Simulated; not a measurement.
# SiNH₄ (doublet): correlated methods under varied settings at distance N1–H4 along a hydrogen transfer = 1.494 Å

Aim: run SiNH₄ (doublet) at one geometry under a spread of methods and options, and see what each costs and gives.

Computed with an electronic-structure code, Gaussian basis. Level: the settings change from run to run.

8 further runs of the same task are left out: 6 that didn't finish, 2 set aside as unsound or not needed.

### 1 What is computed

The geometry derives from fragments relaxed apart (PBE0/def2-TZVP) and kept rigid, so it is no stationary point. A hydrogen atom is moved between rigid fragments.

6 atoms, charge 0, spin multiplicity 2.

Atoms are counted from 1 here; the program's logs count them from 0.

Bond lengths: N1–H2 1.012 Å, N1–H3 1.012 Å, H4–Si5 1.633 Å, Si5–H6 1.532 Å. Angles: H2–N1–H3 107.1°, H4–Si5–H6 105.0°.

Geometry (Å):

```xyz
6
H4NSi
N    -2.0007    0.0200   -0.0192
H    -2.2980    0.9878   -0.0192
H    -2.2980   -0.3823    0.8610
H    -0.5067    0.0200   -0.0192
Si    1.1263    0.0200   -0.0192
H     1.5227   -1.4595   -0.0192
```

### 2 BCCD on ROHF/cc-pVDZ

The input, in.yaml:

```yaml
crystal:
  periodic: [false, false, false]
  atoms:
    - {symbol: N, position_ang: [-2.000725, 0.019973, -0.019236]}
    - {symbol: H, position_ang: [-2.298005, 0.987807, -0.019236]}
    - {symbol: H, position_ang: [-2.298004, -0.382326, 0.861023]}
    - {symbol: H, position_ang: [-0.506725, 0.019973, -0.019236]}
    - {symbol: Si, position_ang: [1.126275, 0.019973, -0.019236]}
    - {symbol: H, position_ang: [1.522710, -1.459540, -0.019236]}
basis:
  gaussian: {orbitals: cc-pVDZ}
magnetization: {spin_polarized: false, initial_magnetization: 1}
correlation: {method: bccd, electrons: valence, diis_vectors: 4}
scf: {lower_state_search: off}
```

Started as:

```console
> dft run in.yaml --threads 1 --pin off --events-out ev --progress --plain --max-ram 2393MiB
```

Output, shortened:

```text
Functional definition: HF
  name "HF"
  cite "Fock, Z. Phys. 61, 126 (1930) doi:10.1007/BF01340294"
  parent pbe
[...]
497 factors; integrals over basis functions are off by at most 1.4e-3 eV
[...]
mean field -9402.65931962 eV, -345.5413566447 hartree, gradient 1.7e-6 eV, S^2 0.750000; 0 other end points of the search recorded, 0 dependent functions left out
6 core orbitals not correlated: weight in the atoms' cores, before any rotation towards them, 1.000 or more for the frozen orbitals, at most 0.000 for the correlated occupied ones
reference -9402.65931962 eV, -345.5413566447 hartree; 7, 6 occupied and 39, 40 virtual orbitals, 497 factors
second order -6.90712949 eV of doubles, -0.11738820 eV of singles
cycle   1  -7.87331856 eV  change   -8.5e-1 eV  update   9.5e-2
[...]
cycle  31  -8.32354203 eV  change   -4.7e-7 eV  update   1.2e-5
Total energy: -9410.98286165 eV, -345.8472411725 hartree
Checks for a lower state left out: stability, starts, cluster_reference, orbital_swaps, neighbouring_geometries, increment
```

Run time: 3.2 s. Hardware: 1 thread of Arm Neoverse V1, shared host.

From the report: correlation -8.3235 eV; largest double amplitude 0.07.

### 3 CISDT/STO-3G

Changes to in.yaml since step 2:

```diff
@@ -10,5 +10,5 @@
 basis:
-  gaussian: {orbitals: cc-pVDZ}
+  gaussian: {orbitals: STO-3G}
 magnetization: {spin_polarized: false, initial_magnetization: 1}
-correlation: {method: bccd, electrons: valence, diis_vectors: 4}
-scf: {lower_state_search: off}
+correlation: {active_space: {ras: {orbitals: [6, 1, 5], electrons: 13, max_holes: 3, max_particles: 3}, fixed_orbitals: true}}
+accuracy: high
```

Same command.

Output:

```text
Functional definition: HF
  name "HF"
  cite "Fock, Z. Phys. 61, 126 (1930) doi:10.1007/BF01340294"
  parent pbe
  exchange = exact_x
  correlation = 0
290 factors; integrals over basis functions are off by at most 1.8e-8 eV
mean field evaluation 1: about -9288.0619 eV, gradient 2.2e1 eV
mean field evaluation 2: about -9288.1369 eV, gradient 2.2e1 eV
mean field evaluation 4: about -9290.9868 eV, gradient 2.4e0 eV
mean field evaluation 8: about -9291.2988 eV, gradient 3.0e-1 eV
mean field evaluation 16: about -9291.3017 eV, gradient 1.0e-7 eV
mean field evaluation 32: about -9289.8033 eV, gradient 1.6e1 eV
mean field -9291.30173214 eV, -341.4490407855 hartree, gradient 2.5e-8 eV, S^2 0.750000; 2 other end points of the search recorded, 0 dependent functions left out
reference -9291.30173214 eV, -341.4490407855 hartree; 13, 12 occupied and 5, 6 virtual orbitals, 290 factors
state -9294.39184831 eV, -341.5626004601 hartree
Total energy: -9294.39184831 eV, -341.5626004601 hartree
```

Wall time 0.84 s (1 thread of Arm Neoverse V1, shared host).

From the report: 24,352 determinants.

### 4 CCSDT on UHF/STO-3G

Changes to in.yaml since step 3:

```diff
@@ -11,4 +11,4 @@
   gaussian: {orbitals: STO-3G}
-magnetization: {spin_polarized: false, initial_magnetization: 1}
-correlation: {active_space: {ras: {orbitals: [6, 1, 5], electrons: 13, max_holes: 3, max_particles: 3}, fixed_orbitals: true}}
-accuracy: high
+magnetization: {spin_polarized: true, initial_magnetization: 1}
+correlation: {method: ccsdt, electrons: valence}
+scf: {lower_state_search: light}
```

The command is unchanged.

Output, shortened:

```text
Functional definition: HF
  name "HF"
  cite "Fock, Z. Phys. 61, 126 (1930) doi:10.1007/BF01340294"
  parent pbe
[...]
288 factors; integrals over basis functions are off by at most 3.6e-8 eV
[...]
mean field -9291.57035973 eV, -341.4589126674 hartree, gradient 1.0e-5 eV, S^2 1.013733; 14 other end points of the search recorded, 0 dependent functions left out
determinant -9291.57035973 eV, -341.4589126674 hartree, with singles and doubles -9294.48139476 eV, -341.5658912317 hartree
determinant -9291.56872364 eV, -341.4588525424 hartree, with singles and doubles -9294.48022673 eV, -341.5658483074 hartree
determinant -9291.04684171 eV, -341.4396737351 hartree, with singles and doubles -9293.80832821 eV, -341.5411564921 hartree
determinant -9290.45431400 eV, -341.4178987434 hartree, with singles and doubles -9293.60372034 eV, -341.5336372915 hartree
[...]
determinant -9291.56872364 eV, -341.4588525424 hartree, with singles and doubles -9294.52302127 eV, -341.5674209776 hartree
determinant -9289.95925196 eV, -341.3997055489 hartree, with singles and doubles -9294.51561357 eV, -341.5671487498 hartree
determinant -9291.53412518 eV, -341.4575810724 hartree, with singles and doubles -9294.52422163 eV, -341.5674650903 hartree
determinant -9291.53412518 eV, -341.4575810724 hartree, with singles and doubles -9294.52512504 eV, -341.5674982898 hartree
6 core orbitals not correlated: weight in the atoms' cores, before any rotation towards them, 1.000 or more for the frozen orbitals, at most 0.000 for the correlated occupied ones
reference -9291.53412518 eV, -341.4575810724 hartree; 7, 6 occupied and 5, 6 virtual orbitals, 288 factors
second order -1.94789413 eV of doubles, -0.00000000 eV of singles
cycle   1  -2.53985884 eV  change   -5.9e-1 eV  update   7.4e-2
[...]
cycle  40  -3.01559718 eV  change    2.5e-7 eV  update   7.2e-7
Total energy: -9294.54972236 eV, -341.5684022246 hartree
```

Run time: 1.4 s. Hardware: 1 thread of Arm Neoverse V1, shared host.

From the report: ⟨S²⟩ of the determinant 0.799 (pure doublet: 0.75); correlation -3.0156 eV; T1 0.017; largest double amplitude 0.08.

### 5 CCSDT on ROHF/6-31G

Changes to in.yaml since step 4:

```diff
@@ -10,5 +10,5 @@
 basis:
-  gaussian: {orbitals: STO-3G}
-magnetization: {spin_polarized: true, initial_magnetization: 1}
-correlation: {method: ccsdt, electrons: valence}
-scf: {lower_state_search: light}
+  gaussian: {orbitals: 6-31G, fitting: {mean_field: def2-universal-jkfit}}
+magnetization: {spin_polarized: false, initial_magnetization: 1}
+correlation: {method: ccsdt, electrons: outside_noble_gas}
+scf: {lower_state_search: off}
```

Same command.

Output, shortened:

```text
Functional definition: HF
  name "HF"
  cite "Fock, Z. Phys. 61, 126 (1930) doi:10.1007/BF01340294"
  parent pbe
[...]
277 factors; integrals over basis functions are off by at most 9.2e-2 eV
[...]
mean field -9400.66785820 eV, -345.4681717874 hartree, gradient 1.6e-6 eV, S^2 0.750000; 0 other end points of the search recorded, 0 dependent functions left out
6 core orbitals not correlated: weight in the atoms' cores, before any rotation towards them, 1.000 or more for the frozen orbitals, at most 0.000 for the correlated occupied ones
reference -9400.66785820 eV, -345.4681717874 hartree; 7, 6 occupied and 17, 18 virtual orbitals, 277 factors
second order -3.95672667 eV of doubles, -0.08802816 eV of singles
cycle   1  -4.57489044 eV  change   -5.3e-1 eV  update   9.5e-2
[...]
cycle  58  -5.20148256 eV  change   -1.7e-7 eV  update   3.5e-7
Total energy: -9405.86934076 eV, -345.6593227457 hartree
Checks for a lower state left out: stability, starts, cluster_reference, orbital_swaps, neighbouring_geometries, increment
```

Run time: 12 s. Hardware: 1 thread of Arm Neoverse V1, shared host.

From the report: correlation -5.2015 eV; T1 0.090; largest double amplitude 0.13.

### 6 The runs in one table

Where basis and cores are those of an earlier UCCSDT(Q)/cc-pVDZ run (-9411.2710 eV), and the state is the same kind, the miss against it is given.

```
               level         correlated  functions  energy (eV)  from UCCSDT(Q) (meV)    time
BCCD on ROHF/cc-pVDZ            valence         52   -9410.9829                 288.1   3.2 s
        CISDT/STO-3G  outside noble gas         18   -9294.3918                        0.84 s
 CCSDT on UHF/STO-3G            valence         18   -9294.5497                         1.4 s
 CCSDT on ROHF/6-31G  outside noble gas         30   -9405.8693                          12 s
```

### 7 Results

```
quantity                      value
    runs                          4
quickest       CISDT/STO-3G, 0.84 s
 slowest  CCSDT on ROHF/6-31G, 12 s
```

Total energies in different bases, with other cores or another treatment of relativity can't be set against each other. CCSDT on ROHF/6-31G took 14 times as long as CISDT/STO-3G; the jobs differ in more than the method.
